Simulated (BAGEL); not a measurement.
# HF/cc-pVDZ (density fitting with cc-pvqz-jkfit) run of C3H6S (thietane)

Aim: the vertical ionisation energy of C3H6S (thietane) at HF/cc-pVDZ (density fitting with cc-pvqz-jkfit), from 2 runs. 

Program for the calculation: BAGEL 1.2.2.

**Experimental background.**

From NIST CCCBDB, for the gas: dipole moment 1.85 D.

How close the calculation comes is told below.

**1. The structure to begin with**

C3H6S: 10 atoms, total charge 0, spin state singlet. As SMILES, `C1CSC1`. The coordinates come from a PBE0-D4/def2-TZVP relaxation.

Bond lengths: C1–C2 1.533 Å, C2–S3 1.830 Å, C1–C4 1.533 Å, S3–C4 1.830 Å, C1–H5 1.093 Å, C1–H6 1.091 Å, C2–H7 1.092 Å, C2–H8 1.089 Å, C4–H9 1.089 Å, C4–H10 1.092 Å. Some angles: C1–C2–S3 90.9°, C2–C1–C4 96.0°, C2–S3–C4 77.0°, C1–C4–S3 90.9°, C1–C2–H7 113.4°, C1–C2–H8 116.6°, S3–C2–H7 111.0°, S3–C2–H8 114.5°, C2–C1–H5 115.7°, C2–C1–H6 110.3°.

**2. The energy at HF/cc-pVDZ (density fitting with cc-pvqz-jkfit)**

Contents of input.json:

```json
{ "bagel" : [

{
  "title" : "molecule",
  "basis" : "cc-pvdz.json",
  "df_basis" : "cc-pvqz-jkfit",
  "angstrom" : true,
  "geometry" : [
    { "atom" : "C", "xyz" : [      -0.553650,       0.401340,      -0.248380 ] },
    { "atom" : "C", "xyz" : [      -0.269940,      -1.103970,      -0.307740 ] },
    { "atom" : "S", "xyz" : [       0.943050,      -0.957110,       1.055030 ] },
    { "atom" : "C", "xyz" : [       0.727570,       0.775450,       0.505620 ] },
    { "atom" : "H", "xyz" : [      -0.696780,       0.894710,      -1.212880 ] },
    { "atom" : "H", "xyz" : [      -1.428770,       0.596740,       0.373390 ] },
    { "atom" : "H", "xyz" : [       0.217860,      -1.417360,      -1.232630 ] },
    { "atom" : "H", "xyz" : [      -1.107750,      -1.767310,      -0.096730 ] },
    { "atom" : "H", "xyz" : [       0.624440,       1.496320,       1.315660 ] },
    { "atom" : "H", "xyz" : [       1.543970,       1.081200,      -0.151340 ] }
  ]
},

{ "title" : "hf" },

{ "title" : "print", "file" : "orbitals.molden", "orbitals" : true }

]}
```

The basis set cc-pVDZ is read from a file made from the Basis Set Exchange's data (not shown).

Command:

```sh
$ BAGEL_NUM_THREADS=1 BAGEL input.json > input.out
```

The program printed:

```text
* using 1 threads per process

  ===============================================================
  ===============================================================

  *** Geometry ***

  { "atom" : "C", "xyz" : [     -1.046247,      0.758423,     -0.469370 ] },
  { "atom" : "C", "xyz" : [     -0.510113,     -2.086201,     -0.581544 ] },
  { "atom" : "S", "xyz" : [      1.782106,     -1.808676,      1.993718 ] },
  { "atom" : "C", "xyz" : [      1.374908,      1.465388,      0.955483 ] },
  { "atom" : "H", "xyz" : [     -1.316723,      1.690757,     -2.292011 ] },
  { "atom" : "H", "xyz" : [     -2.699984,      1.127675,      0.705605 ] },
  { "atom" : "H", "xyz" : [      0.411696,     -2.678422,     -2.329333 ] },
  { "atom" : "H", "xyz" : [     -2.093344,     -3.339732,     -0.182793 ] },
  { "atom" : "H", "xyz" : [      1.180021,      2.827635,      2.486237 ] },
  { "atom" : "H", "xyz" : [      2.917680,      2.043172,     -0.285991 ] },

  Number of auxiliary basis functions:      772

  Since a DF basis is specified, we compute 2- and 3-index integrals:
    o Being stored without compression. Storage requirement is 0.050 GB

  Number of basis functions:       90
  Number of electrons      :       40

    * METHOD: MOLECULE                             1.14

  *** RHF ***

  === Nuclear Repulsion ===
   165.2186187261

      * DIIS with orbital gradients will be used.

  === RHF iteration (cc-pvdz.json) ===
      0       -514.49860233          0.01232959           0.19
      1       -514.58769978          0.00580834           0.19
      2       -514.60473195          0.00174921           0.19
      3       -514.60651038          0.00019354           0.19
      4       -514.60653555          0.00004907           0.19
      5       -514.60653804          0.00001282           0.19
      6       -514.60653826          0.00000375           0.19
      7       -514.60653828          0.00000099           0.19
      8       -514.60653828          0.00000025           0.19
      9       -514.60653828          0.00000008           0.19
     10       -514.60653828          0.00000002           0.19
     11       -514.60653828          0.00000001           0.19
    * SCF iteration converged.

    * Permanent dipole moment:
           (    0.427815,    -0.452979,     0.522023) a.u.

    * METHOD: HF                                   2.61

    * METHOD: PRINT                                0.03

  ===============================================================
```

Run time: 4.2 s. Hardware: 1 thread of Arm Neoverse N1, shared host; peak memory 0.17 GiB.

**3. The doublet cation at the same level**

Contents of hf.json:

```json
{ "bagel": [

{
  "title": "molecule",
  "basis": "cc-pvdz.json",
  "df_basis": "cc-pvqz-jkfit",
  "angstrom": "true",
  "geometry": [
    { "atom": "C", "xyz": [      -0.553650,       0.401340,      -0.248380 ] },
    { "atom": "C", "xyz": [      -0.269940,      -1.103970,      -0.307740 ] },
    { "atom": "S", "xyz": [       0.943050,      -0.957110,       1.055030 ] },
    { "atom": "C", "xyz": [       0.727570,       0.775450,       0.505620 ] },
    { "atom": "H", "xyz": [      -0.696780,       0.894710,      -1.212880 ] },
    { "atom": "H", "xyz": [      -1.428770,       0.596740,       0.373390 ] },
    { "atom": "H", "xyz": [       0.217860,      -1.417360,      -1.232630 ] },
    { "atom": "H", "xyz": [      -1.107750,      -1.767310,      -0.096730 ] },
    { "atom": "H", "xyz": [       0.624440,       1.496320,       1.315660 ] },
    { "atom": "H", "xyz": [       1.543970,       1.081200,      -0.151340 ] }
  ]
},

{ "title": "uhf", "charge": 1, "nopen": 1 },

{ "title": "print", "file": "orbitals.molden", "orbitals": "true" }

]}
```

The basis set cc-pVDZ is read from a file made from the Basis Set Exchange's data (not shown).

Command:

```sh
$ BAGEL_NUM_THREADS=1 BAGEL hf.json > hf.out
```

The program printed:

```text
* using 1 threads per process

  ===============================================================
  ===============================================================

  *** Geometry ***

  { "atom" : "C", "xyz" : [     -1.046247,      0.758423,     -0.469370 ] },
  { "atom" : "C", "xyz" : [     -0.510113,     -2.086201,     -0.581544 ] },
  { "atom" : "S", "xyz" : [      1.782106,     -1.808676,      1.993718 ] },
  { "atom" : "C", "xyz" : [      1.374908,      1.465388,      0.955483 ] },
  { "atom" : "H", "xyz" : [     -1.316723,      1.690757,     -2.292011 ] },
  { "atom" : "H", "xyz" : [     -2.699984,      1.127675,      0.705605 ] },
  { "atom" : "H", "xyz" : [      0.411696,     -2.678422,     -2.329333 ] },
  { "atom" : "H", "xyz" : [     -2.093344,     -3.339732,     -0.182793 ] },
  { "atom" : "H", "xyz" : [      1.180021,      2.827635,      2.486237 ] },
  { "atom" : "H", "xyz" : [      2.917680,      2.043172,     -0.285991 ] },

  Number of auxiliary basis functions:      772

  Since a DF basis is specified, we compute 2- and 3-index integrals:
    o Being stored without compression. Storage requirement is 0.050 GB

  Number of basis functions:       90
  Number of electrons      :       40

    * METHOD: MOLECULE                             1.13

  *** Open-shell HF ***

  === Nuclear Repulsion ===
   165.2186187261

      * DIIS with orbital gradients will be used.

  === UHF iteration (cc-pvdz.json) ===
      0       -514.16859224          0.02638520           0.37
      1       -514.29586590          0.01174618           0.37
      2       -514.31912076          0.00630902           0.37
      3       -514.32602720          0.00144045           0.37
      4       -514.32731180          0.00051378           0.37
      5       -514.32749891          0.00018176           0.37
      6       -514.32755698          0.00002402           0.37
      7       -514.32756229          0.00001051           0.37
      8       -514.32756470          0.00000546           0.37
      9       -514.32756671          0.00000313           0.37
     10       -514.32756765          0.00000183           0.38
     11       -514.32756808          0.00000110           0.37
     12       -514.32756819          0.00000065           0.37
     13       -514.32756819          0.00000038           0.37
     14       -514.32756819          0.00000017           0.37
     15       -514.32756819          0.00000010           0.38
     16       -514.32756819          0.00000007           0.37
     17       -514.32756819          0.00000004           0.37
     18       -514.32756819          0.00000001           0.37
     19       -514.32756819          0.00000001           0.37
    * SCF iteration converged.

    * S^2 (UHF) is 0.7647

    * Permanent dipole moment:
           (   -0.034162,    -0.044138,     0.143894) a.u.

    * METHOD: UHF                                  7.86

    * METHOD: PRINT                                0.04

  ===============================================================
```

Wall time 9.3 s (1 thread of Arm Neoverse N1, shared host); peak memory 0.17 GiB.

**4. What came out**

At HF/cc-pVDZ (density fitting with cc-pvqz-jkfit):

| quantity | value |
| --- | --- |
| singlet C3H6S: total energy | -514.60654 Eh |
| singlet C3H6S: dipole moment | 2.07 D |
| singlet C3H6S: HOMO energy | -9.05 eV |
| singlet C3H6S: LUMO energy | 4.42 eV |
| singlet C3H6S: HOMO–LUMO gap | 13.48 eV |
| doublet cation: total energy | -514.32757 Eh |
| doublet cation: ⟨S²⟩ | 0.765 |
| vertical ionisation energy (to the doublet cation) | 7.591 eV |

In words: Removing an electron at fixed nuclei costs 7.59 eV (175 kcal/mol). −ε(HOMO) before ionisation, 9.05 eV, is 1.46 eV above this ionisation energy. At HF/cc-pVDZ: Experiment gives 1.85 D for the dipole moment (NIST CCCBDB), so the computed value is 0.22 D (12 %) too high.
